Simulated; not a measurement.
System: zinc-blende MgTe (metastable phase). Method: r²SCAN0 (PAW).

Settings: plane-wave cutoff 520 eV, 8×8×8 k mesh, Fermi–Dirac smearing 0.01 eV, scalar-relativistic PAW data made under PBE.

Equation-of-state points:

| V (Å³/atom) | E − E_lowest (meV/atom) |
|---|---|
| 31.724 | 11.21 |
| 32.559 | 2.68 |
| 33.531 | 0.00 |
| 34.229 | 2.31 |
| 35.064 | 9.18 |

Question: Estimate the bulk modulus and its pressure derivative from these points.

Answer: V0 = 33.406 Å³/atom, B0 = 39.1 GPa, B′ = 4.1 (fit to the energies at full precision).

Measured, for comparison: equilibrium volume per atom 33.08 Å³/atom (room temperature, no zero-point or thermal correction, from epitaxial CdTe/MgTe superlattices; as tabulated in Lucero et al. (2012), arXiv:1111.4515). Computed (rounded) less measured: equilibrium volume per atom +1.0 %.

Spin–orbit coupling is not included.

Computing time: around 30 core-minutes (rough).
